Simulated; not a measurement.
# NH4+ (singlet): B3LYP, r2SCAN0, wB97M-V over a scan of the scale of all distances, cc-pVDZ, part 3 of 3

Gaussian basis; cc-pVDZ, all electrons in the functionals. The steps go on from the part before.

### 24 wB97M-V, 1.965

The input, in.yaml:

```yaml
crystal:
  periodic: [false, false, false]
  atoms:
    - {symbol: N, position_ang: [0.000000, 0.000000, 0.000000]}
    - {symbol: H, position_ang: [1.160024, 1.163874, 1.159770]}
    - {symbol: H, position_ang: [-1.165090, -1.155904, 1.162659]}
    - {symbol: H, position_ang: [-1.157351, 1.158559, -1.167734]}
    - {symbol: H, position_ang: [1.162417, -1.166529, -1.154695]}
basis:
  gaussian: {orbitals: cc-pVDZ}
total_charge: 1
magnetization: {spin_polarized: true, initial_magnetization: 0}
hamiltonian: {xc: {name: wB97M-V}}
output: {orbitals: {seedname: orbitals}}
```

Command:

```console
$ dft run in.yaml --threads 1 --pin off --events-out ev --progress --plain --max-ram 2393MiB
```

Log:

```text
Functional definition: wB97M-V
  name "wB97M-V"
  cite "Mardirossian & Head-Gordon, J. Chem. Phys. 144, 214110 (2016) doi:10.1063/1.4952647"
  cite "Becke, J. Chem. Phys. 107, 8554 (1997) doi:10.1063/1.475007"
  cite "Vydrov & Van Voorhis, J. Chem. Phys. 133, 244103 (2010) doi:10.1063/1.3521275"
  # Of w^i u^j: cxij and so on, Table III.
  parameter omega = 0.3/bohr
  parameter cx = 0.15
  parameter cx01 = 1.007
  parameter cx10 = 0.259
  parameter css00 = 0.443
  parameter css04 = -1.437
  parameter css10 = -4.535
  parameter css20 = -3.390
  parameter css43 = 4.278
  parameter cos00 = 1.000
  parameter cos10 = 1.358
  parameter cos20 = 2.924
  parameter cos21 = -8.812
  parameter cos60 = -1.390
  parameter cos61 = 9.142
  parameter b = 6.0
  parameter c = 0.01
  gx(w, u) = 1 - cx + cx01*u + cx10*w
  gss(w, u) = css00 + css04*u^4 + css10*w + css20*w^2 + css43*w^4*u^3
  gos(w, u) = cos00 + cos10*w + (cos20 + cos21*u)*w^2 + (cos60 + cos61*u)*w^6
  exchange = spin_sum(e_x_unif_sr(omega)*gx(b97_w, b97_u_x)) + cx*exact_x_sr(omega) + exact_x_lr(omega)
  correlation = spin_sum(e_c_pw_mod_same_spin*gss(b97_w, b97_u_same))
      + integral(e_c_pw_mod_opposite_spin*gos(b97_w_opposite, b97_u_opposite)) + vv10(b, c)
310 factors; integrals over basis functions are off by at most 8.7e-4 eV
110 factors; integrals over basis functions are off by at most 1.4e-5 eV
mean field evaluation 1: about -1495.8121 eV, gradient 7.8e1 eV
mean field evaluation 2: about -1417.8021 eV, gradient 9.0e1 eV
mean field evaluation 4: about -1516.0410 eV, gradient 5.4e1 eV
mean field evaluation 8: about -1529.5982 eV, gradient 4.1e0 eV
mean field evaluation 16: about -1529.6819 eV, gradient 6.9e-5 eV
mean field evaluation 32: about -1530.0799 eV, gradient 7.4e-2 eV
mean field evaluation 64: about -1530.0802 eV, gradient 1.4e-2 eV
mean field -1530.14545999 eV, -56.2318084849 hartree, gradient 9.0e-6 eV, S^2 1.233919; 5 other end points of the search recorded, 0 dependent functions left out
reference -1530.14549444 eV, -56.2318097506 hartree; 5, 5 occupied and 29, 29 virtual orbitals, 310 factors
Total energy: -1530.14549444 eV, -56.2318097506 hartree
```

Run time: 6.5 s. Hardware: 1 thread of Intel Xeon Platinum 8375C at 2.90GHz, shared host.

From the report: ⟨S²⟩ of the determinant 1.234 (pure singlet: 0.00). The determinant is far from a pure spin state, so its energy mixes those of several spin states (harmless only where they are near-degenerate, as at dissociation).

From 1.000: +1649.7 kJ/mol.

### 25 wB97M-V, 2.357

The input, in.yaml:

```yaml
crystal:
  periodic: [false, false, false]
  atoms:
    - {symbol: N, position_ang: [0.000000, 0.000000, 0.000000]}
    - {symbol: H, position_ang: [1.391439, 1.396056, 1.391134]}
    - {symbol: H, position_ang: [-1.397515, -1.386497, 1.394600]}
    - {symbol: H, position_ang: [-1.388233, 1.389682, -1.400687]}
    - {symbol: H, position_ang: [1.394309, -1.399242, -1.385047]}
basis:
  gaussian: {orbitals: cc-pVDZ}
total_charge: 1
magnetization: {spin_polarized: true, initial_magnetization: 0}
hamiltonian: {xc: {name: wB97M-V}}
output: {orbitals: {seedname: orbitals}}
```

The command is unchanged.

Log:

```text
Functional definition: wB97M-V
  name "wB97M-V"
  cite "Mardirossian & Head-Gordon, J. Chem. Phys. 144, 214110 (2016) doi:10.1063/1.4952647"
  cite "Becke, J. Chem. Phys. 107, 8554 (1997) doi:10.1063/1.475007"
  cite "Vydrov & Van Voorhis, J. Chem. Phys. 133, 244103 (2010) doi:10.1063/1.3521275"
  # Of w^i u^j: cxij and so on, Table III.
  parameter omega = 0.3/bohr
  parameter cx = 0.15
  parameter cx01 = 1.007
  parameter cx10 = 0.259
  parameter css00 = 0.443
  parameter css04 = -1.437
  parameter css10 = -4.535
  parameter css20 = -3.390
  parameter css43 = 4.278
  parameter cos00 = 1.000
  parameter cos10 = 1.358
  parameter cos20 = 2.924
  parameter cos21 = -8.812
  parameter cos60 = -1.390
  parameter cos61 = 9.142
  parameter b = 6.0
  parameter c = 0.01
  gx(w, u) = 1 - cx + cx01*u + cx10*w
  gss(w, u) = css00 + css04*u^4 + css10*w + css20*w^2 + css43*w^4*u^3
  gos(w, u) = cos00 + cos10*w + (cos20 + cos21*u)*w^2 + (cos60 + cos61*u)*w^6
  exchange = spin_sum(e_x_unif_sr(omega)*gx(b97_w, b97_u_x)) + cx*exact_x_sr(omega) + exact_x_lr(omega)
  correlation = spin_sum(e_c_pw_mod_same_spin*gss(b97_w, b97_u_same))
      + integral(e_c_pw_mod_opposite_spin*gos(b97_w_opposite, b97_u_opposite)) + vv10(b, c)
316 factors; integrals over basis functions are off by at most 6.5e-4 eV
110 factors; integrals over basis functions are off by at most 3.5e-5 eV
mean field evaluation 1: about -1472.6417 eV, gradient 8.8e1 eV
mean field evaluation 2: about -1360.8470 eV, gradient 5.8e1 eV
mean field evaluation 4: about -1419.1166 eV, gradient 1.2e2 eV
mean field evaluation 8: about -1524.7486 eV, gradient 6.8e-2 eV
mean field evaluation 16: about -1524.9842 eV, gradient 1.6e0 eV
mean field evaluation 32: about -1525.6304 eV, gradient 7.9e0 eV
mean field evaluation 64: about -1527.8483 eV, gradient 2.8e-5 eV
mean field evaluation 96: about -1527.8483 eV, gradient 1.3e-5 eV
mean field -1527.84830431 eV, -56.1473895706 hartree, gradient 2.3e-5 eV, S^2 2.504677; 6 other end points of the search recorded, 0 dependent functions left out
reference -1527.84834360 eV, -56.1473910144 hartree; 5, 5 occupied and 29, 29 virtual orbitals, 316 factors
Total energy: -1527.84834360 eV, -56.1473910144 hartree
```

It took 12 s on 1 thread of Intel Xeon Platinum 8375C at 2.90GHz, shared host.

From the report: ⟨S²⟩ of the determinant 2.505 (pure singlet: 0.00). The determinant is far from a pure spin state, so its energy mixes those of several spin states (harmless only where they are near-degenerate, as at dissociation).

From 1.000: +1871.4 kJ/mol.

### 26 The comparison

The yardstick is RCCSDT(Q), where the cluster series has nearly closed. It comes from earlier runs at the same points. Energies in kJ/mol, counted from 1.000; blanks weren't run or aren't comparable.

| level | 0.864 | 1.000 | 1.114 | 1.283 | 1.527 | 1.758 | 1.965 | 2.357 |
| --- | --- | --- | --- | --- | --- | --- | --- | --- |
| RCCSDT(Q) | 246.2 | 0.0 | 76.3 | 374.5 |  |  |  |  |
| B3LYP | 240.0 | 0.0 | 75.8 | 370.1 | 878.3 | 1306.1 | 1567.3 | 1772.9 |
| r2SCAN0 | 223.3 | 0.0 | 90.5 | 406.9 | 947.0 | 1384.2 | 1610.1 | 1796.3 |
| wB97M-V | 235.9 | 0.0 | 80.3 | 383.1 | 907.9 | 1358.7 | 1649.7 | 1871.4 |

Largest miss and mean time a point (RCCSDT(Q) took 2.2 s a point; shared hosts):

| level | largest miss (kJ/mol) | where | time a point |
| --- | --- | --- | --- |
| B3LYP | -6.2 | 0.864 | 1.1 s |
| r2SCAN0 | +32.4 | 1.283 | 1.7 s |
| wB97M-V | -10.3 | 0.864 | 3.2 s |

### 27 What came out

What follows sums up all 3 parts.

| quantity | value |
| --- | --- |
| span of the RCCSDT(Q) curve (points where it is known) | 374.5 kJ/mol |
| largest miss, B3LYP | -6.2 kJ/mol (0.864) |
| largest miss, r2SCAN0 | +32.4 kJ/mol (1.283) |
| largest miss, wB97M-V | -10.3 kJ/mol (0.864) |

In words: Misses are known at 3 of 7 points at best, and only functionals with that many are ranked. Of the functionals, B3LYP keep the smallest largest miss at the points compared (at most 6.2 kJ/mol) and r2SCAN0 strays most (32.4 kJ/mol, at 1.283). B3LYP, r2SCAN0, wB97M-V clearly break the spin symmetry at some points (⟨S²⟩ up to 2.58 above the pure value), so energy there is bought with a mixed spin. Functionals and the yardstick converge differently with the basis, so part of each miss in cc-pVDZ is the basis. 
